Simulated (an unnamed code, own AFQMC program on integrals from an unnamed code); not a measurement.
# C₂ (quintet): quantum Monte Carlo beside coupled cluster, 6-31G

Aim: compute C₂ (quintet) with auxiliary-field quantum Monte Carlo on the same integrals as coupled cluster, and set the energies side by side.

Method: 6-31G, frozen cores; program: unnamed code, Gaussian basis, and an in-house AFQMC program on its integrals; all values are calculated.

Plan: PBE (unrestricted); r2SCAN (unrestricted); PBE0 (unrestricted); B3LYP (unrestricted); wB97M-V (unrestricted); B2PLYP (unrestricted); CCSD(T) on UHF; Full CI; Full CI (septet); CCSDT(Q) on UHF; CCSDTQ on UHF; CCSD(T) on UHF; Free-projection AFQMC, CISD trial on UHF; Phaseless AFQMC, CISD trial on UHF.

4 further runs of the same task are left out: 1 for a known fault of the program, 3 that didn't finish.

## Step 1: The geometry

The geometry is a PBE0/def2-TZVP stationary point (not a proven minimum) of the parent state, kept for this charge and spin.

2 atoms, charge 0, spin multiplicity 5.

Atoms are counted from 1 here; the program's logs count them from 0.

Bond lengths: C1–C2 1.301 Å.

## Step 2: PBE (unrestricted)

Input file in.yaml:

```yaml
crystal:
  periodic: [false, false, false]
  atoms:
    - {symbol: C, position_ang: [0.000000, 0.000000, 0.000000]}
    - {symbol: C, position_ang: [0.000000, 0.000000, 1.301443]}
basis:
  gaussian: {orbitals: 6-31G}
magnetization: {spin_polarized: true, initial_magnetization: 4}
hamiltonian: {xc: {name: PBE}}
output: {orbitals: {seedname: orbitals}}
```

Run with:

```console
dft run in.yaml --threads 1 --pin off --events-out ev --progress --plain --max-ram 5632MiB --backend cpu
```

The program printed:

```text
Functional definition: PBE
  name "PBE"
  cite "Perdew, Burke & Ernzerhof, Phys. Rev. Lett. 77, 3865 (1996) doi:10.1103/PhysRevLett.77.3865"
  parent pbe
  parameter kappa = 0.804
  parameter beta = 0.06672455060314922
  exchange = pbe_x(kappa = kappa, mu = beta*pi^2/3)
  correlation = pbe_c(beta = beta)
254 factors; integrals over basis functions are off by at most 2.3e-4 eV
mean field evaluation 1: about -2057.1323 eV, gradient 8.6e0 eV
mean field evaluation 2: about -2057.4482 eV, gradient 5.3e0 eV
mean field evaluation 4: about -2057.6342 eV, gradient 7.5e-3 eV
mean field evaluation 8: about -2057.6272 eV, gradient 8.0e-4 eV
mean field evaluation 16: about -2057.6285 eV, gradient 4.3e-1 eV
mean field evaluation 32: about -2057.0187 eV, gradient 4.1e-5 eV
mean field -2057.62723948 eV, -75.6164063409 hartree, gradient 2.8e-6 eV, S^2 6.002405; 6 other end points of the search recorded, 0 dependent functions left out
reference -2057.62725770 eV, -75.6164070106 hartree; 8, 4 occupied and 10, 14 virtual orbitals, 254 factors
Total energy: -2057.62725770 eV, -75.6164070106 hartree
```

Run time: 0.52 s. Hardware: 1 thread of AMD EPYC 7R13 (Zen 3), shared host.

From the report: ⟨S²⟩ of the determinant 6.002 (pure quintet: 6.00).

## Step 3: r2SCAN (unrestricted)

Edit in.yaml of step 2 so:

```diff
@@ -8,3 +8,2 @@
 magnetization: {spin_polarized: true, initial_magnetization: 4}
-hamiltonian: {xc: {name: PBE}}
-output: {orbitals: {seedname: orbitals}}
+hamiltonian: {xc: {name: r2SCAN}}
```

Launched as before.

The program printed (excerpt; [...] marks lines left out):

```text
Functional definition: r2SCAN
  name "r2SCAN"
  cite "Furness, Kaplan, Ning, Perdew & Sun, J. Phys. Chem. Lett. 11, 8208 (2020) doi:10.1021/acs.jpclett.0c02405"
  cite "Furness, Kaplan, Ning, Perdew & Sun, J. Phys. Chem. Lett. 11, 9248 (2020) doi:10.1021/acs.jpclett.0c03077"
  parent r2scan
[...]
254 factors; integrals over basis functions are off by at most 2.3e-4 eV
[...]
mean field -2059.37728727 eV, -75.6807194111 hartree, gradient 1.1e-5 eV, S^2 6.006939; 9 other end points of the search recorded, 0 dependent functions left out
reference -2059.37729168 eV, -75.6807195730 hartree; 8, 4 occupied and 10, 14 virtual orbitals, 254 factors
Total energy: -2059.37729168 eV, -75.6807195730 hartree
```

Run time: 1.4 s. Hardware: 1 thread of AMD EPYC 7R13 (Zen 3), shared host.

From the report: ⟨S²⟩ of the determinant 6.007 (pure quintet: 6.00).

## Step 4: PBE0 (unrestricted)

Edit in.yaml of step 3 so:

```diff
@@ -8,2 +8,3 @@
 magnetization: {spin_polarized: true, initial_magnetization: 4}
-hamiltonian: {xc: {name: r2SCAN}}
+hamiltonian: {xc: {name: PBE0}}
+output: {orbitals: {seedname: orbitals}}
```

Same command.

The program printed:

```text
Functional definition: PBE0
  name "PBE0"
  cite "Adamo & Barone, J. Chem. Phys. 110, 6158 (1999) doi:10.1063/1.478522"
  cite "Perdew, Burke & Ernzerhof, Phys. Rev. Lett. 77, 3865 (1996) doi:10.1103/PhysRevLett.77.3865"
  parent pbe
  parameter a = 0.25
  parameter kappa = 0.804
  parameter beta = 0.06672455060314922
  exchange = (1 - a)*pbe_x(kappa = kappa, mu = beta*pi^2/3) + a*exact_x
  correlation = pbe_c(beta = beta)
254 factors; integrals over basis functions are off by at most 2.3e-4 eV
mean field evaluation 1: about -2057.6294 eV, gradient 5.6e0 eV
mean field evaluation 2: about -2057.8205 eV, gradient 1.9e0 eV
mean field evaluation 4: about -2057.8442 eV, gradient 2.2e-2 eV
mean field evaluation 8: about -2057.8410 eV, gradient 6.9e-4 eV
mean field evaluation 16: about -2057.5849 eV, gradient 2.9e0 eV
mean field -2057.84100949 eV, -75.6242622439 hartree, gradient 5.2e-6 eV, S^2 6.002870; 2 other end points of the search recorded, 0 dependent functions left out
reference -2057.84102323 eV, -75.6242627489 hartree; 8, 4 occupied and 10, 14 virtual orbitals, 254 factors
Total energy: -2057.84102323 eV, -75.6242627489 hartree
```

Run time: 0.34 s. Hardware: 1 thread of AMD EPYC 7R13 (Zen 3), shared host.

From the report: ⟨S²⟩ of the determinant 6.003 (pure quintet: 6.00).

## Step 5: B3LYP (unrestricted)

Edit in.yaml of step 4 so:

```diff
@@ -8,3 +8,2 @@
 magnetization: {spin_polarized: true, initial_magnetization: 4}
-hamiltonian: {xc: {name: PBE0}}
-output: {orbitals: {seedname: orbitals}}
+hamiltonian: {xc: {name: B3LYP}}
```

Launched as before.

The program printed (excerpt; [...] marks lines left out):

```text
Functional definition: B3LYP
  name "B3LYP"
  cite "Stephens, Devlin, Chabalowski & Frisch, J. Phys. Chem. 98, 11623 (1994) doi:10.1021/j100096a001"
  cite "Becke, Phys. Rev. A 38, 3098 (1988) doi:10.1103/PhysRevA.38.3098"
  cite "Lee, Yang & Parr, Phys. Rev. B 37, 785 (1988) doi:10.1103/PhysRevB.37.785"
  cite "Vosko, Wilk & Nusair, Can. J. Phys. 58, 1200 (1980) doi:10.1139/p80-159"
[...]
254 factors; integrals over basis functions are off by at most 2.3e-4 eV
[...]
mean field -2060.44056638 eV, -75.7197941977 hartree, gradient 2.8e-6 eV, S^2 6.003219; 1 other end points of the search recorded, 0 dependent functions left out
reference -2060.44071139 eV, -75.7197995267 hartree; 8, 4 occupied and 10, 14 virtual orbitals, 254 factors
Total energy: -2060.44071139 eV, -75.7197995267 hartree
```

Run time: 0.42 s. Hardware: 1 thread of AMD EPYC 7R13 (Zen 3), shared host.

From the report: ⟨S²⟩ of the determinant 6.003 (pure quintet: 6.00).

## Step 6: wB97M-V (unrestricted)

Edit in.yaml of step 5 so:

```diff
@@ -8,2 +8,3 @@
 magnetization: {spin_polarized: true, initial_magnetization: 4}
-hamiltonian: {xc: {name: B3LYP}}
+hamiltonian: {xc: {name: wB97M-V}}
+output: {orbitals: {seedname: orbitals}}
```

Launched as before.

The program printed (excerpt; [...] marks lines left out):

```text
Functional definition: wB97M-V
  name "wB97M-V"
  cite "Mardirossian & Head-Gordon, J. Chem. Phys. 144, 214110 (2016) doi:10.1063/1.4952647"
  cite "Becke, J. Chem. Phys. 107, 8554 (1997) doi:10.1063/1.475007"
  cite "Vydrov & Van Voorhis, J. Chem. Phys. 133, 244103 (2010) doi:10.1063/1.3521275"
  # Of w^i u^j: cxij and so on, Table III.
[...]
  gx(w, u) = 1 - cx + cx01*u + cx10*w
  gss(w, u) = css00 + css04*u^4 + css10*w + css20*w^2 + css43*w^4*u^3
  gos(w, u) = cos00 + cos10*w + (cos20 + cos21*u)*w^2 + (cos60 + cos61*u)*w^6
[...]
      + integral(e_c_pw_mod_opposite_spin*gos(b97_w_opposite, b97_u_opposite)) + vv10(b, c)
254 factors; integrals over basis functions are off by at most 2.3e-4 eV
78 factors; integrals over basis functions are off by at most 2.5e-6 eV
[...]
mean field -2059.61772567 eV, -75.6895553594 hartree, gradient 9.9e-6 eV, S^2 6.002293; 1 other end points of the search recorded, 0 dependent functions left out
reference -2059.61774193 eV, -75.6895559567 hartree; 8, 4 occupied and 10, 14 virtual orbitals, 254 factors
Total energy: -2059.61774193 eV, -75.6895559567 hartree
```

Run time: 0.7 s. Hardware: 1 thread of AMD EPYC 7R13 (Zen 3), shared host.

From the report: ⟨S²⟩ of the determinant 6.002 (pure quintet: 6.00).

## Step 7: B2PLYP (unrestricted)

Edit in.yaml of step 6 so:

```diff
@@ -8,3 +8,3 @@
 magnetization: {spin_polarized: true, initial_magnetization: 4}
-hamiltonian: {xc: {name: wB97M-V}}
-output: {orbitals: {seedname: orbitals}}
+hamiltonian: {xc: {name: B2PLYP}}
+correlation: {electrons: outside_noble_gas}
```

The command is unchanged.

The program printed (excerpt; [...] marks lines left out):

```text
Functional definition: B2PLYP
  name "B2PLYP"
  cite "Grimme, J. Chem. Phys. 124, 034108 (2006) doi:10.1063/1.2148954"
  cite "Becke, Phys. Rev. A 38, 3098 (1988) doi:10.1103/PhysRevA.38.3098"
  cite "Lee, Yang & Parr, Phys. Rev. B 37, 785 (1988) doi:10.1103/PhysRevB.37.785"
[...]
254 factors; integrals over basis functions are off by at most 2.3e-4 eV
[...]
mean field -2056.84532050 eV, -75.5876713486 hartree, gradient 3.6e-6 eV, S^2 6.005005; 6 other end points of the search recorded, 0 dependent functions left out
2 core orbitals not correlated: weight in the atoms' cores, before any rotation towards them, 1.000 or more for the frozen orbitals, at most 0.000 for the correlated occupied ones
reference -2056.84541431 eV, -75.5876747959 hartree; 6, 2 occupied and 10, 14 virtual orbitals, 254 factors
second order -3.16436736 eV of doubles, -0.00000000 eV of singles
Total energy: -2057.69979350 eV, -75.6190726519 hartree
```

It took 0.43 s on 1 thread of AMD EPYC 7R13 (Zen 3), shared host.

From the report: ⟨S²⟩ of the determinant 6.005 (pure quintet: 6.00).

## Step 8: CCSD(T) on UHF

Edit in.yaml of step 7 so:

```diff
@@ -8,3 +8,2 @@
 magnetization: {spin_polarized: true, initial_magnetization: 4}
-hamiltonian: {xc: {name: B2PLYP}}
-correlation: {electrons: outside_noble_gas}
+correlation: {method: ccsd_t, electrons: outside_noble_gas, hamiltonian_folder: ham}
```

Run with:

```console
dft run in.yaml --threads 1 --pin off --events-out ev --progress --plain --max-ram 16896MiB --backend cuda --devices 0, --max-vram 18GiB
```

The program printed (excerpt; [...] marks lines left out):

```text
Functional definition: HF
  name "HF"
  cite "Fock, Z. Phys. 61, 126 (1930) doi:10.1007/BF01340294"
  parent pbe
[...]
254 factors; integrals over basis functions are off by at most 2.3e-4 eV
[...]
mean field -2050.04787158 eV, -75.3378697081 hartree, gradient 1.4e-6 eV, S^2 6.166201; 19 other end points of the search recorded, 0 dependent functions left out
determinant -2050.04787158 eV, -75.3378697081 hartree, with singles and doubles -2052.86191392 eV, -75.4412838566 hartree
determinant -2049.95693466 eV, -75.3345278380 hartree, with singles and doubles -2052.83018906 eV, -75.4401179896 hartree
determinant -2049.81188088 eV, -75.3291972098 hartree, with singles and doubles -2052.94497391 eV, -75.4443362553 hartree
determinant -2049.70874797 eV, -75.3254071454 hartree, with singles and doubles -2052.85846340 eV, -75.4411570524 hartree
[...]
determinant -2049.95693466 eV, -75.3345278380 hartree, with singles and doubles -2052.83841694 eV, -75.4404203588 hartree
determinant -2049.81188088 eV, -75.3291972098 hartree, with singles and doubles -2052.83811985 eV, -75.4404094409 hartree
determinant -2049.70874797 eV, -75.3254071454 hartree, with singles and doubles -2052.86064205 eV, -75.4412371164 hartree
determinant -2049.58569296 eV, -75.3208849571 hartree, with singles and doubles -2053.23796758 eV, -75.4551035737 hartree
[...]
2 core orbitals not correlated: weight in the atoms' cores, before any rotation towards them, 1.000 or more for the frozen orbitals, at most 0.000 for the correlated occupied ones
reference -2049.58569296 eV, -75.3208849571 hartree; 6, 2 occupied and 10, 14 virtual orbitals, 254 factors
second order -2.36452062 eV of doubles, -0.00000000 eV of singles
cycle   1  -3.65227740 eV  change   -2.8e-6 eV  update   2.3e-6
perturbative correction -0.35635826 eV, -0.0130959244 hartree
WARN: these amplitudes may be one of several solutions (largest doubles amplitude 0.58, level shift 0.00 eV)
Total energy: -2053.59432861 eV, -75.4681996003 hartree
```

It took 5 s on 1 × NVIDIA H100 80GB HBM3 with 1 thread of AMD EPYC 7R13 (Zen 3), shared host.

From the report: ⟨S²⟩ of the determinant 6.003 (pure quintet: 6.00); correlation -4.0086 eV; T1 0.013; largest double amplitude 0.58. The report flags that the cluster equations may have other roots.

This run also writes the integrals to the folder ham.

## Step 9: Full CI

Input file in.yaml:

```yaml
hamiltonian:
  integrals:
    folder: ../ham
correlation: {method: fci}
```

The command is unchanged.

The program printed:

```text
Functional definition: HF
  name "HF"
  cite "Fock, Z. Phys. 61, 126 (1930) doi:10.1007/BF01340294"
  parent pbe
  exchange = exact_x
  correlation = 0
reference -2049.58569296 eV, -75.3208849571 hartree; 6, 2 occupied and 10, 14 virtual orbitals, 254 factors
state -2053.68116483 eV, -75.4713907724 hartree
Total energy: -2053.68116483 eV, -75.4713907724 hartree
```

It took 3 s on 1 × NVIDIA H100 80GB HBM3 with 1 thread of AMD EPYC 7R13 (Zen 3), shared host.

From the report: 119,872 determinants.

## Step 10: Full CI (septet)

Input file in.yaml:

```yaml
crystal:
  periodic: [false, false, false]
  atoms:
    - {symbol: C, position_ang: [0.000000, 0.000000, 0.000000]}
    - {symbol: C, position_ang: [0.000000, 0.000000, 1.301443]}
basis:
  gaussian: {orbitals: 6-31G}
magnetization: {spin_polarized: false, initial_magnetization: 6}
correlation: {method: fci, electrons: outside_noble_gas}
```

Launched as before.

The program printed:

```text
Functional definition: HF
  name "HF"
  cite "Fock, Z. Phys. 61, 126 (1930) doi:10.1007/BF01340294"
  parent pbe
  exchange = exact_x
  correlation = 0
406 factors; integrals over basis functions are off by at most 1.7e-8 eV
mean field evaluation 1: about -2046.6348 eV, gradient 1.4e1 eV
mean field evaluation 2: about -2046.6404 eV, gradient 1.4e1 eV
mean field evaluation 4: about -2048.4007 eV, gradient 7.8e-1 eV
mean field evaluation 8: about -2048.4091 eV, gradient 5.3e-4 eV
mean field -2048.40912745 eV, -75.2776469723 hartree, gradient 5.0e-6 eV, S^2 12.000000; 0 other end points of the search recorded, 0 dependent functions left out
mean field evaluation 16: about -2048.4344 eV, gradient 1.8e-1 eV
2 core orbitals not correlated: weight in the atoms' cores, before any rotation towards them, 1.000 or more for the frozen orbitals, at most 0.000 for the correlated occupied ones
reference -2048.40912745 eV, -75.2776469723 hartree; 7, 1 occupied and 9, 15 virtual orbitals, 406 factors
state -2049.88505626 eV, -75.3318863556 hartree
Total energy: -2049.88505626 eV, -75.3318863556 hartree
```

It took 2.9 s on 1 × NVIDIA H100 80GB HBM3 with 1 thread of AMD EPYC 7R13 (Zen 3), shared host.

From the report: 23,056 determinants, symmetry B1u.

## Step 11: CCSDT(Q) on UHF

Input file in.yaml:

```yaml
crystal:
  periodic: [false, false, false]
  atoms:
    - {symbol: C, position_ang: [0.000000, 0.000000, 0.000000]}
    - {symbol: C, position_ang: [0.000000, 0.000000, 1.301443]}
basis:
  gaussian: {orbitals: 6-31G}
magnetization: {spin_polarized: true, initial_magnetization: 4}
correlation: {method: ccsdt_q, electrons: outside_noble_gas}
```

Launched as before.

The program printed (excerpt; [...] marks lines left out):

```text
Functional definition: HF
  name "HF"
  cite "Fock, Z. Phys. 61, 126 (1930) doi:10.1007/BF01340294"
  parent pbe
[...]
404 factors; integrals over basis functions are off by at most 3.6e-8 eV
[...]
mean field -2050.04802170 eV, -75.3378752249 hartree, gradient 1.4e-6 eV, S^2 6.166204; 19 other end points of the search recorded, 0 dependent functions left out
determinant -2050.04802170 eV, -75.3378752249 hartree, with singles and doubles -2052.86207823 eV, -75.4412898949 hartree
determinant -2049.95707569 eV, -75.3345330208 hartree, with singles and doubles -2052.83035221 eV, -75.4401239854 hartree
determinant -2049.81204967 eV, -75.3292034127 hartree, with singles and doubles -2052.94512865 eV, -75.4443419418 hartree
determinant -2049.70890882 eV, -75.3254130565 hartree, with singles and doubles -2052.85862321 eV, -75.4411629256 hartree
[...]
determinant -2049.81204967 eV, -75.3292034127 hartree, with singles and doubles -2052.83828448 eV, -75.4404154910 hartree
determinant -2049.70890882 eV, -75.3254130565 hartree, with singles and doubles -2052.86080234 eV, -75.4412430071 hartree
determinant -2049.58587016 eV, -75.3208914692 hartree, with singles and doubles -2053.23809631 eV, -75.4551083044 hartree
2 core orbitals not correlated: weight in the atoms' cores, before any rotation towards them, 1.000 or more for the frozen orbitals, at most 0.000 for the correlated occupied ones
reference -2049.58587016 eV, -75.3208914692 hartree; 6, 2 occupied and 10, 14 virtual orbitals, 404 factors
second order -2.36454681 eV of doubles, -0.00000000 eV of singles
cycle   1  -2.75896767 eV  change   -3.9e-1 eV  update   7.0e-2
[...]
cycle  17  -4.09790008 eV  change    4.6e-7 eV  update   5.1e-7
perturbative correction -0.01484601 eV, -0.0005455810 hartree
WARN: these amplitudes may be one of several solutions (largest doubles amplitude 0.97, level shift 0.00 eV)
Total energy: -2053.69861625 eV, -75.4720321003 hartree
```

Wall time 6.5 s (1 × NVIDIA H100 80GB HBM3 with 1 thread of AMD EPYC 7R13 (Zen 3), shared host).

From the report: ⟨S²⟩ of the determinant 6.003 (pure quintet: 6.00); correlation -4.1127 eV; T1 0.014; largest double amplitude 0.97. The report flags that the cluster equations may have other roots.

## Step 12: CCSDTQ on UHF

Edit in.yaml of step 11 so:

```diff
@@ -8,2 +8,2 @@
 magnetization: {spin_polarized: true, initial_magnetization: 4}
-correlation: {method: ccsdt_q, electrons: outside_noble_gas}
+correlation: {method: ccsdtq, electrons: outside_noble_gas}
```

Launched as before.

The program printed (excerpt; [...] marks lines left out):

```text
Functional definition: HF
  name "HF"
  cite "Fock, Z. Phys. 61, 126 (1930) doi:10.1007/BF01340294"
  parent pbe
[...]
404 factors; integrals over basis functions are off by at most 3.6e-8 eV
[...]
mean field -2050.04802170 eV, -75.3378752249 hartree, gradient 1.4e-6 eV, S^2 6.166204; 19 other end points of the search recorded, 0 dependent functions left out
determinant -2050.04802170 eV, -75.3378752249 hartree, with singles and doubles -2052.86207823 eV, -75.4412898949 hartree
determinant -2049.95707569 eV, -75.3345330208 hartree, with singles and doubles -2052.83035221 eV, -75.4401239854 hartree
determinant -2049.81204967 eV, -75.3292034127 hartree, with singles and doubles -2052.94512865 eV, -75.4443419418 hartree
determinant -2049.70890882 eV, -75.3254130565 hartree, with singles and doubles -2052.85862321 eV, -75.4411629256 hartree
[...]
determinant -2049.95707569 eV, -75.3345330208 hartree, with singles and doubles -2052.83858043 eV, -75.4404263668 hartree
determinant -2049.81204967 eV, -75.3292034127 hartree, with singles and doubles -2052.83828448 eV, -75.4404154910 hartree
determinant -2049.70890882 eV, -75.3254130565 hartree, with singles and doubles -2052.86080234 eV, -75.4412430071 hartree
determinant -2049.58587016 eV, -75.3208914692 hartree, with singles and doubles -2053.23809631 eV, -75.4551083044 hartree
2 core orbitals not correlated: weight in the atoms' cores, before any rotation towards them, 1.000 or more for the frozen orbitals, at most 0.000 for the correlated occupied ones
reference -2049.58587016 eV, -75.3208914692 hartree; 6, 2 occupied and 10, 14 virtual orbitals, 404 factors
second order -2.36454681 eV of doubles, -0.00000000 eV of singles
cycle   1  -2.75896827 eV  change   -3.9e-1 eV  update   7.0e-2
[...]
cycle  22  -4.09525246 eV  change   -2.1e-7 eV  update   8.7e-8
WARN: these amplitudes may be one of several solutions (largest doubles amplitude 0.98, level shift 0.00 eV)
Total energy: -2053.68112262 eV, -75.4713892212 hartree
```

Wall time 15 s (1 × NVIDIA H100 80GB HBM3 with 1 thread of AMD EPYC 7R13 (Zen 3), shared host).

From the report: ⟨S²⟩ of the determinant 6.003 (pure quintet: 6.00); correlation -4.0953 eV; T1 0.014; largest double amplitude 0.98. The report flags that the cluster equations may have other roots.

(Part 1 of 2 ends here.)
